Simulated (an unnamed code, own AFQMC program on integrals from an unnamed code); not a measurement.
# C₂ (singlet): AFQMC on the coupled-cluster ladder, cc-pVQZ, part 2 of 2

unnamed code, Gaussian basis, and an in-house AFQMC program on its integrals; all values are calculated; cc-pVQZ, frozen cores. Earlier steps stand in the parts before.

## 12. Phaseless AFQMC, CISD trial on RHF

It reads the integrals that the CCSD(T) run on this determinant wrote.

Command:

```bash
$ afqmc ham --method phaseless --trial cisd --walkers 1000 --populations 20 --least-time 60 --time-step 0.005 --steps-per-block 50 --equilibration-blocks 28 --max-blocks 4000 --target-error 0.00017 --factor-cut 1e-05 --seed 434 --release-times 0.24,0.51,0.99,1.62,2.4 --release-step 0.03 --release-every 3 --taylor-order 6
```

Standard output:

```text
orbitals 108  electrons 4 4  factors 660 of 660
reference energy -75.40570695 Eh
CCSD correlation -0.35996498 Eh in 12 cycles, weight of the determinant in the CISD state 0.7716
energy of the start -75.765652 Eh
 block  time / (1/Eh)  mean weight  energy / Eh
     1     0.250  0.9995  -75.764069
     2     0.500  1.0000  -75.772313
     3     0.750  0.9994  -75.775156
     4     1.000  0.9997  -75.779871
     5     1.250  1.0009  -75.786660
     6     1.500  1.0003  -75.783526
     7     1.750  0.9994  -75.785528
     8     2.000  1.0001  -75.781450
     9     2.250  1.0011  -75.787542
    10     2.500  0.9998  -75.790301
    18     4.500  1.0001  -75.795944
    35     8.750  1.0000  -75.796104
    52    13.000  1.0013  -75.794567
    69    17.250  0.9994  -75.790895
    86    21.500  0.9997  -75.787275
   103    25.750  1.0008  -75.795253
   120    30.000  1.0008  -75.789414
   137    34.250  1.0006  -75.792616
   154    38.500  0.9983  -75.791546
   171    42.750  0.9999  -75.791956
   188    47.000  1.0003  -75.791962
   205    51.250  0.9992  -75.792582
   222    55.500  1.0005  -75.791085
   239    59.750  1.0002  -75.787807
   256    64.000  0.9988  -75.807557
   273    68.250  0.9994  -75.781138
   290    72.500  1.0004  -75.793686
   307    76.750  0.9997  -75.793729
   324    81.000  1.0011  -75.794437
   341    85.250  1.0015  -75.793150
   358    89.500  1.0000  -75.788192
   375    93.750  1.0012  -75.792500
   392    98.000  0.9999  -75.791013
   409   102.250  0.9996  -75.790726
   426   106.500  0.9998  -75.789771
   443   110.750  1.0003  -75.795209
   460   115.000  1.0006  -75.788925
   477   119.250  1.0002  -75.798193
   494   123.500  0.9999  -75.792295
   511   127.750  0.9999  -75.794911
   528   132.000  1.0006  -75.793324
   545   136.250  0.9997  -75.786447
   562   140.500  0.9997  -75.788342
   579   144.750  0.9997  -75.789899
   596   149.000  1.0010  -75.792034
   613   153.250  0.9998  -75.791322
   630   157.500  1.0005  -75.786149
   647   161.750  0.9998  -75.795657
   664   166.000  1.0000  -75.793675
   681   170.250  1.0006  -75.793168
   698   174.500  1.0002  -75.791836
   715   178.750  1.0010  -75.789608
error from the spread of 20 populations
released: time / (1/Eh)  energy / Eh  error  mean overlap
  0.24  -75.793879  0.000349  0.9975
  0.51  -75.795392  0.000292  0.9942
  0.99  -75.796971  0.000317  0.9928
  1.62  -75.798909  0.000307  0.9829
  2.40  -75.799045  0.000449  0.9846
energy -75.792097 +/- 0.000338 Eh
```

Energy -2062.4080 ± 0.0092 eV. Caveats: constraint bias not in the error; error above the target; large difference.

## 13. Phaseless AFQMC, single-determinant trial on RHF

It reads the integrals that the CCSD(T) run on this determinant wrote.

Command:

```bash
$ afqmc ham --method phaseless --trial hf --walkers 1000 --populations 20 --least-time 40 --time-step 0.005 --steps-per-block 20 --equilibration-blocks 112 --max-blocks 4000 --target-error 0.0008500000000000001 --factor-cut 1e-05 --seed 7393 --taylor-order 6
```

Standard output:

```text
orbitals 108  electrons 4 4  factors 660 of 660
reference energy -75.40570695 Eh
CCSD correlation -0.35996498 Eh in 12 cycles, weight of the determinant in the CISD state 0.7716
energy of the start -75.405707 Eh
 block  time / (1/Eh)  mean weight  energy / Eh
     1     0.100  1.0017  -75.490817
     2     0.200  1.0021  -75.543695
     3     0.300  1.0027  -75.582487
     4     0.400  1.0022  -75.624658
     5     0.500  1.0022  -75.647972
     6     0.600  1.0013  -75.662630
     7     0.700  1.0010  -75.677443
     8     0.800  1.0008  -75.691767
     9     0.900  1.0007  -75.705243
    10     1.000  1.0011  -75.713774
    40     4.000  0.9993  -75.753734
    79     7.900  0.9992  -75.745972
   118    11.800  0.9995  -75.751913
   157    15.700  1.0007  -75.753237
   196    19.600  0.9985  -75.769885
   235    23.500  0.9994  -75.761063
   274    27.400  0.9993  -75.757857
   313    31.300  1.0009  -75.777527
   352    35.200  1.0000  -75.778263
   391    39.100  1.0010  -75.777041
   430    43.000  1.0002  -75.771135
   469    46.900  1.0004  -75.755008
   508    50.800  0.9997  -75.755036
   547    54.700  0.9996  -75.764598
   586    58.600  1.0006  -75.765741
   625    62.500  0.9996  -75.761173
   664    66.400  1.0009  -75.774931
   703    70.300  0.9997  -75.752847
   742    74.200  0.9993  -75.739743
   781    78.100  1.0006  -75.768321
   820    82.000  0.9989  -75.755595
   859    85.900  1.0002  -75.786795
   898    89.800  1.0003  -75.771870
   937    93.700  1.0004  -75.805112
   976    97.600  0.9990  -75.777773
  1015   101.500  0.9997  -75.749889
  1054   105.400  1.0012  -75.779725
  1093   109.300  1.0002  -75.770758
  1132   113.200  1.0010  -75.788806
  1171   117.100  1.0000  -75.744348
  1210   121.000  0.9996  -75.764725
  1249   124.900  0.9995  -75.775146
  1288   128.800  0.9996  -75.805213
  1327   132.700  0.9999  -75.782405
  1366   136.600  1.0009  -75.778323
  1405   140.500  1.0000  -75.776414
  1444   144.400  1.0001  -75.755351
  1483   148.300  1.0006  -75.807235
  1522   152.200  1.0010  -75.746932
  1561   156.100  0.9990  -75.790077
error from the spread of 20 populations
energy -75.769677 +/- 0.001049 Eh
```

Energy -2061.7979 ± 0.0285 eV. Caveats: constraint bias not in the error; large difference.

## 14. UHF

The input, in.yaml:

```yaml
crystal:
  periodic: [false, false, false]
  atoms:
    - {symbol: C, position_ang: [0.000000, 0.000000, 0.000000]}
    - {symbol: C, position_ang: [0.000000, 0.000000, 1.246204]}
basis:
  gaussian: {orbitals: cc-pVQZ}
magnetization: {spin_polarized: true, initial_magnetization: 0}
hamiltonian: {xc: hf}
output: {orbitals: {seedname: orbitals}}
```

Command:

```bash
$ dft run in.yaml --threads 1 --pin off --events-out ev --progress --plain --max-ram 24576MiB --backend cuda --devices 0, --max-vram 18GiB
```

Standard output:

```text
Functional definition: HF
  name "HF"
  cite "Fock, Z. Phys. 61, 126 (1930) doi:10.1007/BF01340294"
  parent pbe
  exchange = exact_x
  correlation = 0
468 factors; their error is unknown
mean field evaluation 1: about -2051.6840 eV, gradient 6.7e0 eV
mean field evaluation 2: about -2051.8643 eV, gradient 1.3e0 eV
mean field evaluation 4: about -2051.8819 eV, gradient 6.7e-2 eV
mean field evaluation 8: about -2051.8938 eV, gradient 8.0e-6 eV
mean field evaluation 16: about -2052.2769 eV, gradient 2.6e0 eV
mean field evaluation 32: about -2054.7331 eV, gradient 5.2e-3 eV
mean field evaluation 64: about -2054.2354 eV, gradient 8.5e-1 eV
mean field evaluation 96: about -2054.2205 eV, gradient 1.1e-5 eV
mean field -2055.15360339 eV, -75.5255018915 hartree, gradient 2.6e-5 eV, S^2 1.683430; 9 other end points of the search recorded, 0 dependent functions left out
reference -2055.15360339 eV, -75.5255018915 hartree; 6, 6 occupied and 104, 104 virtual orbitals, 468 factors
Total energy: -2055.15360339 eV, -75.5255018915 hartree
```

Wall time 6.5 s (1 × NVIDIA H100 80GB HBM3 with 1 thread of AMD EPYC 7R13 (Zen 3), shared host); peak host memory 1.7 GiB.

From the report: ⟨S²⟩ of the determinant 1.683 (pure singlet: 0.00). The determinant is far from a pure spin state, so its energy mixes those of several spin states (harmless only where they are near-degenerate, as at dissociation).

## 15. CCSDT(Q) on UHF

Edit in.yaml of step 14 so:

```diff
@@ -8,3 +8,2 @@
 magnetization: {spin_polarized: true, initial_magnetization: 0}
-hamiltonian: {xc: hf}
-output: {orbitals: {seedname: orbitals}}
+correlation: {method: ccsdt_q, electrons: outside_noble_gas}
```

Same command.

Standard output, cut to the lines that bear on the results:

```text
Functional definition: HF
  name "HF"
  cite "Fock, Z. Phys. 61, 126 (1930) doi:10.1007/BF01340294"
  parent pbe
[...]
1317 factors; integrals over basis functions are off by at most 1.4e-7 eV
[...]
mean field -2055.15365225 eV, -75.5255036868 hartree, gradient 2.9e-6 eV, S^2 1.683431; 19 other end points of the search recorded, 0 dependent functions left out
determinant -2055.15365225 eV, -75.5255036868 hartree, with singles and doubles -2061.63865437 eV, -75.7638231194 hartree
determinant -2054.73318500 eV, -75.5100518004 hartree, with singles and doubles -2061.83131924 eV, -75.7709034227 hartree
determinant -2054.22052588 eV, -75.4912119254 hartree, with singles and doubles -2060.90044378 eV, -75.7366943803 hartree
determinant -2054.16913255 eV, -75.4893232554 hartree, with singles and doubles -2061.63793127 eV, -75.7637965457 hartree
[...]
determinant -2054.73318500 eV, -75.5100518004 hartree, with singles and doubles -2061.87325962 eV, -75.7724447031 hartree
determinant -2054.16913255 eV, -75.4893232554 hartree, with singles and doubles -2061.49972267 eV, -75.7587174735 hartree
determinant -2054.13745452 eV, -75.4881591092 hartree, with singles and doubles -2061.51002220 eV, -75.7590959740 hartree
2 core orbitals not correlated: weight in the atoms' cores, before any rotation towards them, 1.000 or more for the frozen orbitals, at most 0.000 for the correlated occupied ones
reference -2054.73318500 eV, -75.5100518004 hartree; 4, 4 occupied and 104, 104 virtual orbitals, 1317 factors
second order -5.93750048 eV of doubles, -0.00000000 eV of singles
cycle   1  -6.29291085 eV  change   -3.6e-1 eV  update   1.1e-1
[...]
cycle  45  -7.92748289 eV  change   -3.7e-8 eV  update   2.4e-7
perturbative correction -0.44986073 eV, -0.0165320770 hartree
WARN: these amplitudes may be one of several solutions (largest doubles amplitude 0.76, level shift 0.00 eV)
Total energy: -2063.11052861 eV, -75.8179135000 hartree
```

Wall time 28 s (1 × NVIDIA H100 80GB HBM3 with 1 thread of AMD EPYC 7R13 (Zen 3), shared host); peak host memory 1.7 GiB.

From the report: ⟨S²⟩ of the determinant 1.235 (pure singlet: 0.00); correlation -8.3773 eV; T1 0.334; largest double amplitude 0.76. The determinant is far from a pure spin state, so its energy mixes those of several spin states (harmless only where they are near-degenerate, as at dissociation). The report flags that the cluster equations may have other roots.

## 16. Phaseless AFQMC, single-determinant trial on UHF

It reads the integrals that the CCSD(T) run on this determinant wrote.

Command:

```bash
$ afqmc ham --method phaseless --trial hf --walkers 1000 --populations 20 --least-time 40 --time-step 0.005 --steps-per-block 20 --equilibration-blocks 112 --max-blocks 4000 --target-error 0.0008500000000000001 --factor-cut 1e-05 --start spin_pure --seed 7393 --taylor-order 6
```

Standard output:

```text
orbitals 108  electrons 4 4  factors 660 of 660
reference energy -75.51005181 Eh
CCSD correlation -0.26239415 Eh in 21 cycles, weight of the determinant in the CISD state 0.5100
energy of the start -75.483549 Eh
 block  time / (1/Eh)  mean weight  energy / Eh
     1     0.100  1.0005  -75.552639
     2     0.200  1.0009  -75.592647
     3     0.300  1.0014  -75.620783
     4     0.400  1.0013  -75.645048
     5     0.500  1.0010  -75.658689
     6     0.600  1.0007  -75.667014
     7     0.700  1.0008  -75.675060
     8     0.800  1.0006  -75.681763
     9     0.900  1.0003  -75.689205
    10     1.000  1.0008  -75.694611
    18     1.800  1.0010  -75.724582
    35     3.500  1.0003  -75.720080
    52     5.200  0.9996  -75.724245
    69     6.900  1.0001  -75.731952
    86     8.600  0.9999  -75.731353
   103    10.300  0.9992  -75.740146
   120    12.000  1.0000  -75.728042
   137    13.700  1.0012  -75.740314
   154    15.400  1.0003  -75.733707
   171    17.100  1.0010  -75.744597
   188    18.800  1.0000  -75.740044
   205    20.500  0.9993  -75.747062
   222    22.200  1.0010  -75.755800
   239    23.900  0.9993  -75.751725
   256    25.600  0.9989  -75.757744
   273    27.300  0.9994  -75.755985
   290    29.000  1.0003  -75.745737
   307    30.700  1.0004  -75.768638
   324    32.400  0.9995  -75.740627
   341    34.100  1.0005  -75.752244
   358    35.800  0.9989  -75.763254
   375    37.500  0.9999  -75.762639
   392    39.200  0.9994  -75.744500
   409    40.900  1.0000  -75.760310
   426    42.600  0.9998  -75.759227
   443    44.300  0.9994  -75.764443
   460    46.000  1.0008  -75.758985
   477    47.700  0.9999  -75.758172
   494    49.400  0.9992  -75.767582
   511    51.100  1.0010  -75.756889
   528    52.800  1.0006  -75.760238
   545    54.500  1.0000  -75.763136
   562    56.200  1.0002  -75.765266
   579    57.900  0.9999  -75.749856
   596    59.600  0.9999  -75.762576
   613    61.300  1.0001  -75.771815
   630    63.000  1.0001  -75.760299
   647    64.700  0.9995  -75.759816
   664    66.400  1.0009  -75.753397
   681    68.100  1.0004  -75.753952
error from the spread of 20 populations
energy -75.754839 +/- 0.000847 Eh
```

Hardware: 1 × NVIDIA H100 80GB HBM3 with 2 threads of AMD EPYC 7R13 (Zen 3), shared host.

Energy -2061.3942 ± 0.0231 eV. The run doesn't count as converged. Caveats: constraint bias not in the error; halves of the run differ; no end.

## 17. All levels side by side

On the RHF determinant, counted from CCSDT(Q) (a yardstick, not exact):

| level | energy (eV) | from CCSDT(Q) (meV) | statistical error (meV) |
| --- | --- | --- | --- |
| HF | -2051.8938 | +10834.2 |  |
| MP2 | -2062.0069 | +721.0 |  |
| CCSD | -2061.6890 | +1039.0 |  |
| CCSD(T) | -2062.6454 | +82.6 |  |
| CCSDT(Q) | -2062.7280 | 0.0 |  |
| Phaseless AFQMC, CISD trial, step 0.005, 1000 walkers | -2062.4080 | +320.0 | 9.2 |
| Phaseless AFQMC, single-determinant trial, step 0.005, 1000 walkers | -2061.7979 | +930.0 | 28.5 |

The functionals' totals stand on their own zeros and serve differences with other points: PBE -2063.763 eV; r2SCAN -2065.213 eV; PBE0 -2063.647 eV; B3LYP -2066.460 eV; wB97M-V -2065.441 eV; B2PLYP -2064.622 eV.

## 18. Outcome

What follows sums up all 2 parts.

```
                                                      quantity              value
                                  CCSD(T) on RHF from CCSDT(Q)          +82.6 meV
              Phaseless AFQMC, CISD trial on RHF from CCSDT(Q)   +320.0 ± 9.2 meV
Phaseless AFQMC, single-determinant trial on RHF from CCSDT(Q)  +930.0 ± 28.5 meV
```

In words: On RHF the phaseless walk with the CISD trial lies +320.0 meV from CCSDT(Q), 35 times its error bar. A single-determinant trial moves the result by +610.1 meV. Error bars are statistical and leave out the constraint, the time step and what remains of the start.
